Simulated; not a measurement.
Input:

Input:
```yaml
crystal:
  lattice:
    - [0.0, 3.0932283243, 3.0932283243]
    - [3.0932283243, 0.0, 3.0932283243]
    - [3.0932283243, 3.0932283243, 0.0]
  atoms:
    - { symbol: As, position: [0.75, 0.75, 0.75] }
    - { symbol: In, position: [0.0, 0.0, 0.0] }
kpoints:
  mp_grid: { grid: [11, 11, 11] }
  band_path:
    path:
      - [[0.0, 0.0, 0.0], [0.5, 0.0, 0.5], [0.625, 0.25, 0.625]]  # Γ-X-U
      - [[0.375, 0.375, 0.75], [0.0, 0.0, 0.0], [0.5, 0.5, 0.5], [0.5, 0.25, 0.75], [0.5, 0.0, 0.5]]  # K-Γ-L-W-X
    npoints: 18
basis: { xc_grid: 2 }
hamiltonian:
  xc: pbe
  pseudopotentials: { kind: paw }
scf:
  n_extra_bands: 8
  convergence: { dr2_threshold: 0.0000000001 }
  occupations: { method: gaussian, width: 0.05 }
checkpoint: { write: metal.run }
output:
  forces: true
  stress: true
  eigenvalues: true
  cutoff_correction: 700 eV
  dos:
    e_range: [-15.0, 12.0]
    de: 0.05
    nscf_kmesh: { grid: [17, 17, 17] }
    projected: { site_lists: { cell: [As, In] } }
```

Output (shortened):

```
Pseudopotential: As, paw, valence charge 15
Pseudopotential: In, paw, valence charge 13
Functional definition: PBE
Crystal: 2 atoms, lattice volume = 59.192 Å³
Basis set: ecut = 420 eV, 1139 PW (Γ), exchange–correlation on 60×60×60 points (8 copies of the dense FFT grid, shifted against one another)
Bands: 22, of which v1, the nominal top of the filled ones, is band 14 counted from 1 (13 counted from 0)
Symmetry: 24 space group operations
Space group: F-43m (ITA 216), of the structure as read, at distance tolerance 3.9e-5 Å
k-points: 56 of 1331 (time reversal used)
SCF iter   1: F=—  HF=-10454.472005 eV  |F-HF|=—  |Δ(HF+E_count)|=         —  Δρ=2.51e-3  dr2=8.31e-3  ethr=1.77e-3  ⟨swp⟩=6.0  Hψ=6160  notcnv=0
preconditioner: auto → none
SCF iter   2: F=—  HF=-10454.469032 eV  |F-HF|=—  |Δ(HF+E_count)|=   2.97e-3  Δρ=1.10e-3  dr2=8.38e-4  ethr=2.97e-5  ⟨swp⟩=2.0  Hψ=2441  notcnv=0  defer=184
SCF iter   3: F=—  HF=-10454.468854 eV  |F-HF|=—  |Δ(HF+E_count)|=   1.78e-4  Δρ=3.06e-4  dr2=7.99e-5  ethr=2.99e-6  ⟨swp⟩=2.0  Hψ=1551  notcnv=0  defer=184
SCF iter   4: F=—  HF=-10454.468911 eV  |F-HF|=—  |Δ(HF+E_count)|=   5.73e-5  Δρ=1.07e-4  dr2=8.16e-6  ethr=2.85e-7  ⟨swp⟩=2.0  Hψ=1273  notcnv=0  defer=184
SCF iter   5: F=—  HF=-10454.468929 eV  |F-HF|=—  |Δ(HF+E_count)|=   1.79e-5  Δρ=3.94e-5  dr2=1.09e-6  ethr=2.92e-8  ⟨swp⟩=2.0  Hψ=1833  notcnv=0  defer=184
SCF iter   6: F=—  HF=-10454.468927 eV  |F-HF|=—  |Δ(HF+E_count)|=   2.56e-6  Δρ=7.63e-6  dr2=2.52e-8  ethr=3.91e-9  ⟨swp⟩=2.0  Hψ=1833  notcnv=0  defer=184
SCF iter   7: F=—  HF=-10454.468927 eV  |F-HF|=—  |Δ(HF+E_count)|=   1.17e-8  Δρ=1.82e-6  dr2=1.38e-9  ethr=9.00e-11  ⟨swp⟩=2.0  Hψ=1833  notcnv=0  defer=184
SCF iter   8: F=—  HF=-10454.468927 eV  |F-HF|=—  |Δ(HF+E_count)|=  8.46e-10  Δρ=6.03e-7  dr2=1.38e-10  ethr=4.94e-12  ⟨swp⟩=2.0  Hψ=1833  notcnv=0  defer=184
SCF iter   9: F=-10454.468927 eV  HF=-10454.468927 eV  |F-HF|=5.46e-12  |Δ(HF+E_count)|=  1.56e-10  Δρ=1.11e-7  dr2=4.18e-12  ethr=1.00e-12  ⟨swp⟩=8.2  Hψ=5802  notcnv=0
SCF 1 converged in 9 iterations: F = -10454.468927 eV  dr2 = 4.18e-12
NSCF: frozen V_eff on 110 k-points
NSCF: frozen V_eff on 165 k-points
SCF converged after 9 iterations
Free energy (F): -10454.468927 eV
Harris-Foulkes:  -10454.468927 eV  (|F-HF|=5.46e-12)
Internal energy: -10454.468866 eV  (E = F + TS)
E sigma→0 (E₀):  -10454.468897 eV
Entropy (-TS):   -0.000060 eV (-0.030 meV/atom)
Estimated correction to a cutoff of 700 eV: -0.002463 eV
Fermi energy:    6.980195 eV
--- Per-component energies (eV) ---
  E_band       = -333.013500
  E_kinetic    = 345.284724
  E_local      = -3366.080000  (includes V_loc(G=0)·N_el)
  E_nonlocal   = -303.383444
  E_hartree    = 1620.500982
  E_xc         = -293.865602
  E_vxc        = -177.699734  (∫ρ·V_xc dr)
  E_paw        = -5990.603051  (= ΣΔE_a)
  E_vpaw       = -72.136936  (= ΣTr[D̂ρ^β])
  E_aug_tail   = 0.000034  (compensation charges beyond the density's cutoff)
  E_ewald      = -2466.322509
  E_smearing   = -0.000060  (= −TS)
  E_closure    =  0.000000  (closes the sum)
  Σ components = -10454.468927   (vs F -10454.468927, Δ=0.00e0)
  [band-id]    e_kinetic+e_local+e_nonlocal+2·e_hartree+e_vxc+e_vpaw+e_augmentation_tail = -333.013392   (vs E_band -333.013500, Δ=1.08e-4)
--- Forces (eV/Å), atoms counted from 1 ---
  atom   1  As     0.00000000     0.00000000     0.00000000
  atom   2  In     0.00000000     0.00000000     0.00000000
  max |Σ_I F_I| component: 1.83e-16 eV/Å
--- Stress (GPa, compression-positive) ---
        0.000003       0.000000       0.000000
        0.000000       0.000003       0.000000
        0.000000       0.000000       0.000003
  P = ⅓ Tr σ = 0.0000 GPa (0.000 kbar)
--- Band table (eV; the first three rows and the last of 56) ---
  k-point 0: bands = ["-27.9387", "-27.9387", "-27.9387", "-27.9326", "-27.9326", "-7.2980", "-7.2980", "-7.2980", "-7.1983", "-7.1983", "-4.4797", "6.4209", "6.9645", "6.9645", "6.9645", "10.8465", "10.8465", "10.8465", "14.2504", "16.5103", "16.5103", "17.3057"]
  k-point 1: bands = ["-27.9387", "-27.9386", "-27.9386", "-27.9326", "-27.9326", "-7.3061", "-7.2955", "-7.2955", "-7.1984", "-7.1984", "-4.4038", "5.4825", "6.8692", "6.8692", "7.6459", "10.8665", "10.9912", "10.9912", "14.7307", "15.9221", "15.9221", "16.9351"]
  k-point 2: bands = ["-27.9387", "-27.9386", "-27.9386", "-27.9326", "-27.9326", "-7.3270", "-7.2892", "-7.2892", "-7.1982", "-7.1982", "-4.1865", "4.2619", "6.6433", "6.6433", "8.0404", "11.2682", "11.3097", "11.3097", "15.3852", "15.4533", "15.4533", "16.9338"]
  k-point 55: bands = ["-27.9387", "-27.9386", "-27.9383", "-27.9326", "-27.9324", "-7.4207", "-7.2590", "-7.2403", "-7.2099", "-7.1915", "-2.7297", "1.5543", "4.1388", "4.6358", "10.4697", "11.3099", "12.0525", "13.2226", "15.9272", "17.7160", "18.7181", "19.2786"]
```

Cost: around 17 core-seconds (rough) on shared cores.

Symmetry was held in the PBE relaxation. The measured gap is 0.44 eV (E0, Γ; static lattice; as given in arXiv:2302.06325), which this level misses. Scalar-relativistic: spin–orbit coupling is off unless named, which matters more the heavier the elements.

Potentials: the later of the program's two PAW sets.

The program is a plane-wave DFT code.
